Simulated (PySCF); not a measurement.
# SiH⁺: changing the method, part 2 of 2

PySCF 2.14.0; each run moves one setting of the base script, with the edits that it forces.

## 6. M06l

Run 4 changes functional: b3lyp5 → m06l.

Input file input.py:

```python
from pyscf import gto, dft
from pyscf.geomopt.geometric_solver import optimize

mol = gto.M(
    atom='Si 0 0 0; H 0 0 1.612',
    basis='x2c-svpall',
    charge=1,
    spin=0,
    verbose=4,
)
mf = dft.UKS(mol, xc='m06l')
mf = mf.sfx2c1e()
mf.kernel()
g = mf.nuc_grad_method()
g.grid_response = True
mol_eq = optimize(g.as_scanner(), maxsteps=30)
print('optimised geometry (angstrom)')
print(mol_eq.tostring('raw'))
print('orbital energies (hartree):', [e[max(0, n-3):n+3].round(4) for e, n in zip(mf.mo_energy, mol.nelec)])
```

Command:

```console
OMP_NUM_THREADS=1 python input.py
```

Standard output:

```text
[... 37 set-up lines left out, the same as in an earlier log ...]
XC functionals = m06l
    Y. Zhao and D. G. Truhlar.,  J. Chem. Phys. 125, 194101 (2006)
    Y. Zhao and D. G. Truhlar.,  J. Chem. Phys. 125, 194101 (2006)
    Y. Zhao and D. G. Truhlar.,  Theor. Chem. Acc. 120, 215 (2008)
[... 15 set-up lines left out, the same as in an earlier log ...]
init E= -290.340492427157
[... the frontier-level lines of each cycle are left out ...]
cycle= 1 E= -290.153265253464  delta_E= 0.187  |g|= 0.171  |ddm|= 0.825
cycle= 2 E= -290.169579670619  delta_E= -0.0163  |g|= 0.119  |ddm|= 0.835
cycle= 3 E= -290.182602829984  delta_E= -0.013  |g|= 0.0281  |ddm|= 0.241
cycle= 4 E= -290.183342168628  delta_E= -0.000739  |g|= 0.00187  |ddm|= 0.0547
cycle= 5 E= -290.18334582303  delta_E= -3.65e-06  |g|= 0.000499  |ddm|= 0.00649
cycle= 6 E= -290.183346084444  delta_E= -2.61e-07  |g|= 4.32e-05  |ddm|= 0.00121
cycle= 7 E= -290.18334608611  delta_E= -1.67e-09  |g|= 7.93e-06  |ddm|= 0.000133
cycle= 8 E= -290.183346086175  delta_E= -6.56e-11  |g|= 1.21e-06  |ddm|= 1.42e-05
Extra cycle  E= -290.183346086175  delta_E=    0  |g|= 1.04e-06  |ddm|= 2.75e-06
converged SCF energy = -290.183346086175  <S^2> = 7.1054274e-15  2S+1 = 1
Create scanner for <class 'pyscf.grad.uks.Gradients'>
Create scanner for <class 'pyscf.x2c.sfx2c1e.sfX2C1eUKS'>
input.py

Current date and time:

#|     Arguments passed to driver run_optimizer():      |#
logIni                    <dir>
maxiter                   30
----------------------------------------------------------
Custom engine selected.
Bonds will be generated from interatomic distances less than 1.20 times sum of covalent radii
6 internal coordinates being used (instead of 6 Cartesians)
Internal coordinate system (atoms numbered from 1):
Distance 1-2
Translation-X 1-2
Translation-Y 1-2
Translation-Z 1-2
Rotation-A 1-2
Rotation-B 1-2
Rotation-C 1-2
> ===== Optimization Info: ====
> Job type: Energy minimization
> Maximum number of optimization cycles: 30
> Initial / maximum trust radius (Angstrom): 0.100 / 0.300
> Convergence Criteria:
> Will converge when all 5 criteria are reached:
>  |Delta-E| < 1.00e-06
>  RMS-Grad  < 3.00e-04
>  Max-Grad  < 4.50e-04
>  RMS-Disp  < 1.20e-03
>  Max-Disp  < 1.80e-03
> === End Optimization Info ===

Geometry optimization cycle 1
Cartesian coordinates (Angstrom)
 Atom        New coordinates             dX        dY        dZ
  Si   0.000000   0.000000   0.000000    0.000000  0.000000  0.000000
   H   0.000000   0.000000   1.612000    0.000000  0.000000  0.000000

WARN: Mole.unit (angstrom) is changed to Bohr

New geometry
   1 Si     0.000000000000   0.000000000000   0.000000000000 AA    0.000000000000   0.000000000000   0.000000000000 Bohr
   2 H      0.000000000000   0.000000000000   1.612000000000 AA    0.000000000000   0.000000000000   3.046238512799 Bohr

******** <class 'pyscf.scf.hf.sfX2C1eUKS_Scanner'> ********
method = sfX2C1eUKS_Scanner
initial guess = minao
damping factor = 0
level_shift factor = 0
DIIS = <class 'pyscf.scf.diis.CDIIS'>
diis_start_cycle = 1
diis_space = 8
diis_damp = 0
SCF conv_tol = 1e-09
SCF conv_tol_grad = None
SCF max_cycles = 50
direct_scf = True
direct_scf_tol = 1e-13
number electrons alpha = 7  beta = 7
XC library pyscf.dft.libxc version 7.0.0
    S. Lehtola, C. Steigemann, M. J.T. Oliveira, and M. A.L. Marques.,  SoftwareX 7, 1–5 (2018)
XC functionals = m06l
    Y. Zhao and D. G. Truhlar.,  J. Chem. Phys. 125, 194101 (2006)
    Y. Zhao and D. G. Truhlar.,  J. Chem. Phys. 125, 194101 (2006)
    Y. Zhao and D. G. Truhlar.,  Theor. Chem. Acc. 120, 215 (2008)
radial grids:
    Treutler-Ahlrichs [JCP 102, 346 (1995); DOI:10.1063/1.469408] (M4) radial grids

becke partition: Becke, JCP 88, 2547 (1988); DOI:10.1063/1.454033
pruning grids: <function nwchem_prune>
grids dens level: 3
symmetrized grids: False
atomic radii adjust function: <function treutler_atomic_radii_adjust>
small_rho_cutoff = 0

******** <class 'pyscf.x2c.sfx2c1e.SpinFreeX2CHelper'> ********
approx = 1e
xuncontract = 1
Set gradient conv threshold to 3.16228e-05
tot grids = 28992
init E= -290.183346086175
cycle= 1 E= -290.183346086175  delta_E= 2.84e-13  |g|= 1.24e-06  |ddm|= 3.66e-06
Extra cycle  E= -290.183346086174  delta_E= 6.25e-13  |g|= 1.47e-06  |ddm|= 4.28e-06
converged SCF energy = -290.183346086174  <S^2> = -1.4210855e-14  2S+1 = 1

******** <class 'pyscf.grad.rhf.Gradients_Scanner'> for <class 'pyscf.scf.hf.sfX2C1eUKS_Scanner'> ********
unit = Eh/Bohr
grid_response = True
--------------- sfX2C1eUKS_Scanner gradients ---------------
         x                y                z
0 Si     0.0000000000    -0.0000000000    -0.0260565089
1 H    -0.0000000000     0.0000000000     0.0260565089
----------------------------------------------
cycle 1: E = -290.183346086  dE = -290.183  norm(grad) = 0.0368495
Step    0 : Gradient = 2.606e-02/2.606e-02 (rms/max) Energy = -290.1833460862
Hessian Eigenvalues: 5.00000e-02 5.00000e-02 5.00000e-02 ... 5.00000e-02 5.00000e-02 1.27617e-01

Geometry optimization cycle 2
Cartesian coordinates (Angstrom)
 Atom        New coordinates             dX        dY        dZ
  Si  -0.000000   0.000000   0.054023   -0.000000  0.000000  0.054023
   H   0.000000  -0.000000   1.557977    0.000000 -0.000000 -0.054023
New geometry
   1 Si    -0.000000000026   0.000000000016   0.054023140100 AA   -0.000000000050   0.000000000029   0.102088939177 Bohr
   2 H      0.000000000026  -0.000000000016   1.557976859900 AA    0.000000000050  -0.000000000029   2.944149573621 Bohr

******** <class 'pyscf.scf.hf.sfX2C1eUKS_Scanner'> ********
method = sfX2C1eUKS_Scanner
initial guess = minao
damping factor = 0
level_shift factor = 0
DIIS = <class 'pyscf.scf.diis.CDIIS'>
diis_start_cycle = 1
diis_space = 8
diis_damp = 0
SCF conv_tol = 1e-09
SCF conv_tol_grad = None
SCF max_cycles = 50
direct_scf = True
direct_scf_tol = 1e-13
number electrons alpha = 7  beta = 7
XC library pyscf.dft.libxc version 7.0.0
    S. Lehtola, C. Steigemann, M. J.T. Oliveira, and M. A.L. Marques.,  SoftwareX 7, 1–5 (2018)
XC functionals = m06l
    Y. Zhao and D. G. Truhlar.,  J. Chem. Phys. 125, 194101 (2006)
    Y. Zhao and D. G. Truhlar.,  J. Chem. Phys. 125, 194101 (2006)
    Y. Zhao and D. G. Truhlar.,  Theor. Chem. Acc. 120, 215 (2008)
radial grids:
    Treutler-Ahlrichs [JCP 102, 346 (1995); DOI:10.1063/1.469408] (M4) radial grids

becke partition: Becke, JCP 88, 2547 (1988); DOI:10.1063/1.454033
pruning grids: <function nwchem_prune>
grids dens level: 3
symmetrized grids: False
atomic radii adjust function: <function treutler_atomic_radii_adjust>
small_rho_cutoff = 0

******** <class 'pyscf.x2c.sfx2c1e.SpinFreeX2CHelper'> ********
approx = 1e
xuncontract = 1
Set gradient conv threshold to 3.16228e-05
tot grids = 28992
init E= -290.220487803126
cycle= 1 E= -290.185455327773  delta_E= 0.035  |g|= 0.019  |ddm|= 0.0802
cycle= 2 E= -290.185685994726  delta_E= -0.000231  |g|= 0.0135  |ddm|= 0.0649
cycle= 3 E= -290.185876415972  delta_E= -0.00019  |g|= 0.00333  |ddm|= 0.0321
cycle= 4 E= -290.185883782828  delta_E= -7.37e-06  |g|= 0.00021  |ddm|= 0.00413
cycle= 5 E= -290.185883827725  delta_E= -4.49e-08  |g|= 2.34e-05  |ddm|= 0.000586
cycle= 6 E= -290.185883828267  delta_E= -5.42e-10  |g|= 4.49e-06  |ddm|= 8.18e-05
Extra cycle  E= -290.185883828273  delta_E= -5.63e-12  |g|= 3.63e-06  |ddm|= 1.41e-05
converged SCF energy = -290.185883828273  <S^2> = 1.5987212e-14  2S+1 = 1

******** <class 'pyscf.grad.rhf.Gradients_Scanner'> for <class 'pyscf.scf.hf.sfX2C1eUKS_Scanner'> ********
unit = Eh/Bohr
grid_response = True
--------------- sfX2C1eUKS_Scanner gradients ---------------
         x                y                z
0 Si    -0.0000000000    -0.0000000000     0.0036328463
1 H     0.0000000000     0.0000000000    -0.0036328463
----------------------------------------------
cycle 2: E = -290.185883828  dE = -0.00253774  norm(grad) = 0.00513762
Step    1 : Displace = 5.402e-02/5.402e-02 (rms/max) Trust = 1.000e-01 (=) Grad = 3.633e-03/3.633e-03 (rms/max) E (change) = -290.1858838283 (-2.538e-03) Quality = 0.954
Hessian Eigenvalues: 5.00000e-02 5.00000e-02 5.00000e-02 ... 5.00000e-02 5.00000e-02 1.45409e-01

Geometry optimization cycle 3
Cartesian coordinates (Angstrom)
 Atom        New coordinates             dX        dY        dZ
  Si   0.000000   0.000000   0.047413    0.000000  0.000000 -0.006610
   H  -0.000000  -0.000000   1.564587   -0.000000 -0.000000  0.006610
New geometry
   1 Si     0.000000000013   0.000000000086   0.047412765251 AA    0.000000000024   0.000000000162   0.089597141132 Bohr
   2 H     -0.000000000013  -0.000000000086   1.564587234749 AA   -0.000000000024  -0.000000000162   2.956641371666 Bohr

******** <class 'pyscf.scf.hf.sfX2C1eUKS_Scanner'> ********
method = sfX2C1eUKS_Scanner
initial guess = minao
damping factor = 0
level_shift factor = 0
DIIS = <class 'pyscf.scf.diis.CDIIS'>
diis_start_cycle = 1
diis_space = 8
diis_damp = 0
SCF conv_tol = 1e-09
SCF conv_tol_grad = None
SCF max_cycles = 50
direct_scf = True
direct_scf_tol = 1e-13
number electrons alpha = 7  beta = 7
XC library pyscf.dft.libxc version 7.0.0
    S. Lehtola, C. Steigemann, M. J.T. Oliveira, and M. A.L. Marques.,  SoftwareX 7, 1–5 (2018)
XC functionals = m06l
    Y. Zhao and D. G. Truhlar.,  J. Chem. Phys. 125, 194101 (2006)
    Y. Zhao and D. G. Truhlar.,  J. Chem. Phys. 125, 194101 (2006)
    Y. Zhao and D. G. Truhlar.,  Theor. Chem. Acc. 120, 215 (2008)
radial grids:
    Treutler-Ahlrichs [JCP 102, 346 (1995); DOI:10.1063/1.469408] (M4) radial grids

becke partition: Becke, JCP 88, 2547 (1988); DOI:10.1063/1.454033
pruning grids: <function nwchem_prune>
grids dens level: 3
symmetrized grids: False
atomic radii adjust function: <function treutler_atomic_radii_adjust>
small_rho_cutoff = 0

******** <class 'pyscf.x2c.sfx2c1e.SpinFreeX2CHelper'> ********
approx = 1e
xuncontract = 1
Set gradient conv threshold to 3.16228e-05
tot grids = 28992
init E= -290.181552517863
cycle= 1 E= -290.185911246848  delta_E= -0.00436  |g|= 0.00244  |ddm|= 0.0106
cycle= 2 E= -290.185914550974  delta_E= -3.3e-06  |g|= 0.00184  |ddm|= 0.00839
cycle= 3 E= -290.185918078435  delta_E= -3.53e-06  |g|= 0.000425  |ddm|= 0.00421
cycle= 4 E= -290.185918197357  delta_E= -1.19e-07  |g|= 3.27e-05  |ddm|= 0.000505
cycle= 5 E= -290.185918198389  delta_E= -1.03e-09  |g|= 2.57e-06  |ddm|= 7.79e-05
cycle= 6 E= -290.185918198396  delta_E= -6.37e-12  |g|= 3.95e-07  |ddm|= 8.89e-06
Extra cycle  E= -290.185918198396  delta_E= -3.41e-13  |g|= 2.7e-07  |ddm|= 1.2e-06
converged SCF energy = -290.185918198396  <S^2> = 1.7763568e-15  2S+1 = 1

******** <class 'pyscf.grad.rhf.Gradients_Scanner'> for <class 'pyscf.scf.hf.sfX2C1eUKS_Scanner'> ********
unit = Eh/Bohr
grid_response = True
--------------- sfX2C1eUKS_Scanner gradients ---------------
         x                y                z
0 Si    -0.0000000000    -0.0000000000    -0.0008336973
1 H     0.0000000000     0.0000000000     0.0008336973
----------------------------------------------
cycle 3: E = -290.185918198  dE = -3.43701e-05  norm(grad) = 0.00117903
Step    2 : Displace = 6.610e-03/6.610e-03 (rms/max) Trust = 1.414e-01 (+) Grad = 8.337e-04/8.337e-04 (rms/max) E (change) = -290.1859181984 (-3.437e-05) Quality = 0.757
Hessian Eigenvalues: 5.00000e-02 5.00000e-02 5.00000e-02 ... 5.00000e-02 5.00000e-02 1.78779e-01

Geometry optimization cycle 4
Cartesian coordinates (Angstrom)
 Atom        New coordinates             dX        dY        dZ
  Si   0.000000   0.000000   0.048647    0.000000  0.000000  0.001234
   H  -0.000000  -0.000000   1.563353   -0.000000 -0.000000 -0.001234
New geometry
   1 Si     0.000000000062   0.000000000182   0.048646616826 AA    0.000000000117   0.000000000343   0.091928782689 Bohr
   2 H     -0.000000000062  -0.000000000182   1.563353383173 AA   -0.000000000117  -0.000000000343   2.954309730110 Bohr

******** <class 'pyscf.scf.hf.sfX2C1eUKS_Scanner'> ********
method = sfX2C1eUKS_Scanner
initial guess = minao
damping factor = 0
level_shift factor = 0
DIIS = <class 'pyscf.scf.diis.CDIIS'>
diis_start_cycle = 1
diis_space = 8
diis_damp = 0
SCF conv_tol = 1e-09
SCF conv_tol_grad = None
SCF max_cycles = 50
direct_scf = True
direct_scf_tol = 1e-13
number electrons alpha = 7  beta = 7
XC library pyscf.dft.libxc version 7.0.0
    S. Lehtola, C. Steigemann, M. J.T. Oliveira, and M. A.L. Marques.,  SoftwareX 7, 1–5 (2018)
XC functionals = m06l
    Y. Zhao and D. G. Truhlar.,  J. Chem. Phys. 125, 194101 (2006)
    Y. Zhao and D. G. Truhlar.,  J. Chem. Phys. 125, 194101 (2006)
    Y. Zhao and D. G. Truhlar.,  Theor. Chem. Acc. 120, 215 (2008)
radial grids:
    Treutler-Ahlrichs [JCP 102, 346 (1995); DOI:10.1063/1.469408] (M4) radial grids

becke partition: Becke, JCP 88, 2547 (1988); DOI:10.1063/1.454033
pruning grids: <function nwchem_prune>
grids dens level: 3
symmetrized grids: False
atomic radii adjust function: <function treutler_atomic_radii_adjust>
small_rho_cutoff = 0

******** <class 'pyscf.x2c.sfx2c1e.SpinFreeX2CHelper'> ********
approx = 1e
xuncontract = 1
Set gradient conv threshold to 3.16228e-05
tot grids = 28992
init E= -290.186731973782
cycle= 1 E= -290.185919955369  delta_E= 0.000812  |g|= 0.000453  |ddm|= 0.00196
cycle= 2 E= -290.185920071469  delta_E= -1.16e-07  |g|= 0.00034  |ddm|= 0.00156
cycle= 3 E= -290.185920191611  delta_E= -1.2e-07  |g|= 7.88e-05  |ddm|= 0.000781
cycle= 4 E= -290.185920195696  delta_E= -4.08e-09  |g|= 5.87e-06  |ddm|= 9.4e-05
cycle= 5 E= -290.18592019573  delta_E= -3.38e-11  |g|= 4.85e-07  |ddm|= 1.43e-05
Extra cycle  E= -290.18592019573  delta_E= -1.14e-13  |g|= 1.47e-07  |ddm|= 1.63e-06
converged SCF energy = -290.18592019573  <S^2> = -1.7763568e-15  2S+1 = 1

******** <class 'pyscf.grad.rhf.Gradients_Scanner'> for <class 'pyscf.scf.hf.sfX2C1eUKS_Scanner'> ********
unit = Eh/Bohr
grid_response = True
--------------- sfX2C1eUKS_Scanner gradients ---------------
         x                y                z
0 Si     0.0000000000    -0.0000000000    -0.0000214044
1 H    -0.0000000000     0.0000000000     0.0000214044
----------------------------------------------
cycle 4: E = -290.185920196  dE = -1.99733e-06  norm(grad) = 3.02704e-05
Step    3 : Displace = 1.234e-03/1.234e-03 (rms/max) Trust = 2.000e-01 (+) Grad = 2.140e-05/2.140e-05 (rms/max) E (change) = -290.1859201957 (-1.997e-06) Quality = 1.027
Hessian Eigenvalues: 5.00000e-02 5.00000e-02 5.00000e-02 ... 5.00000e-02 5.00000e-02 1.74189e-01

Geometry optimization cycle 5
Cartesian coordinates (Angstrom)
 Atom        New coordinates             dX        dY        dZ
  Si   0.000000   0.000000   0.048679   -0.000000  0.000000  0.000033
   H  -0.000000  -0.000000   1.563321    0.000000 -0.000000 -0.000033
New geometry
   1 Si     0.000000000033   0.000000000203   0.048679129510 AA    0.000000000062   0.000000000384   0.091990222756 Bohr
   2 H     -0.000000000033  -0.000000000203   1.563320870490 AA   -0.000000000062  -0.000000000384   2.954248290043 Bohr

******** <class 'pyscf.scf.hf.sfX2C1eUKS_Scanner'> ********
method = sfX2C1eUKS_Scanner
initial guess = minao
damping factor = 0
level_shift factor = 0
DIIS = <class 'pyscf.scf.diis.CDIIS'>
diis_start_cycle = 1
diis_space = 8
diis_damp = 0
SCF conv_tol = 1e-09
SCF conv_tol_grad = None
SCF max_cycles = 50
direct_scf = True
direct_scf_tol = 1e-13
number electrons alpha = 7  beta = 7
XC library pyscf.dft.libxc version 7.0.0
    S. Lehtola, C. Steigemann, M. J.T. Oliveira, and M. A.L. Marques.,  SoftwareX 7, 1–5 (2018)
XC functionals = m06l
    Y. Zhao and D. G. Truhlar.,  J. Chem. Phys. 125, 194101 (2006)
    Y. Zhao and D. G. Truhlar.,  J. Chem. Phys. 125, 194101 (2006)
    Y. Zhao and D. G. Truhlar.,  Theor. Chem. Acc. 120, 215 (2008)
radial grids:
    Treutler-Ahlrichs [JCP 102, 346 (1995); DOI:10.1063/1.469408] (M4) radial grids

becke partition: Becke, JCP 88, 2547 (1988); DOI:10.1063/1.454033
pruning grids: <function nwchem_prune>
grids dens level: 3
symmetrized grids: False
atomic radii adjust function: <function treutler_atomic_radii_adjust>
small_rho_cutoff = 0

******** <class 'pyscf.x2c.sfx2c1e.SpinFreeX2CHelper'> ********
approx = 1e
xuncontract = 1
Set gradient conv threshold to 3.16228e-05
tot grids = 28992
init E= -290.185941604571
cycle= 1 E= -290.185920196725  delta_E= 2.14e-05  |g|= 1.2e-05  |ddm|= 5.18e-05
cycle= 2 E= -290.185920196805  delta_E= -8.02e-11  |g|= 9.05e-06  |ddm|= 4.12e-05
Extra cycle  E= -290.185920196811  delta_E= -5.46e-12  |g|= 9.42e-06  |ddm|= 3.6e-05
converged SCF energy = -290.185920196811  <S^2> = -5.3290705e-15  2S+1 = 1

******** <class 'pyscf.grad.rhf.Gradients_Scanner'> for <class 'pyscf.scf.hf.sfX2C1eUKS_Scanner'> ********
unit = Eh/Bohr
grid_response = True
--------------- sfX2C1eUKS_Scanner gradients ---------------
         x                y                z
0 Si     0.0000000000    -0.0000000000    -0.0000015662
1 H    -0.0000000000     0.0000000000     0.0000015662
----------------------------------------------
cycle 5: E = -290.185920197  dE = -1.08042e-09  norm(grad) = 2.21497e-06
Step    4 : Displace = 3.251e-05/3.251e-05 (rms/max) Trust = 2.828e-01 (+) Grad = 1.566e-06/1.566e-06 (rms/max) E (change) = -290.1859201968 (-1.080e-09) Quality = 0.822
Hessian Eigenvalues: 5.00000e-02 5.00000e-02 5.00000e-02 ... 5.00000e-02 5.00000e-02 1.74189e-01
Converged! =D

    #| If this code has benefited your research, please support us by citing: |#
    #| Wang, L.-P.; Song, C.C. (2016) "Geometry optimization made simple with |#
    #| translation and rotation coordinates", J. Chem, Phys. 144, 214108.     |#
    #|                                     |#
optimised geometry (angstrom)
Si          0.00000000        0.00000000        0.04867913
H          -0.00000000       -0.00000000        1.56332087
orbital energies (hartree): [array([-3.9304, -0.7347, -0.5264, -0.4106, -0.4106, -0.2235]), array([-3.9304, -0.7347, -0.5264, -0.4106, -0.4106, -0.2235])]
```

Run time: 6.9 s. Hardware: 1 thread of Arm Neoverse V1, shared host.

Result: at the starting geometry E(SCF) = -290.183346 Eh, 8 cycles, optimised bond 1.515 Å in 5 steps; the optimisation lowers the energy by 0.070 eV.

The steps of the relaxation:

| step | energy from step 1 (hartree) |
| --- | --- |
| 1 | 0.000000 |
| 2 | -0.002538 |
| 3 | -0.002572 |
| 4 | -0.002574 |
| 5 | -0.002574 |

The bond:

| bond | before (Å) | after (Å) | change (Å) |
| --- | --- | --- | --- |
| Si1–H2 | 1.612 | 1.515 | -0.097 |

## 7. All runs together

What follows sums up all 2 parts.

| run | E(SCF) (hartree) | from base (eV) | cycles | gap (eV) | after the SCF |
| --- | --- | --- | --- | --- | --- |
| base | -290.164326 | 0 | 7 | 4.30 | bond 1.526 Å, -0.052 eV |
| population analysis | -290.164326 | 0.0000 | 7 | 4.30 | n/a |
| gradient | -290.164326 | 0.0000 | 7 | 4.30 | n/a |
| CCSD(T) (UHF) | -289.650535 | not comparable | 9 | 10.84 | CCSD(T) correlation -2.480 eV |
| m06l | -290.183346 | not comparable | 8 | 3.15 | bond 1.515 Å, -0.070 eV |

SCF columns refer to the geometry typed in the script.

Wall time on 1 thread of Arm Neoverse V1, shared host, start-up included: base 4.5 s; population analysis 2.1 s; gradient 2.1 s; CCSD(T) (UHF) 1.6 s; m06l 6.9 s.

**Reading.** The gap between the frontier levels is 3.2 eV with m06l (0 % exact exchange) and 4.3 eV with b3lyp5 (20 %): exact exchange opens it. Total energies of different functionals can't be compared with each other; differences within one functional can.
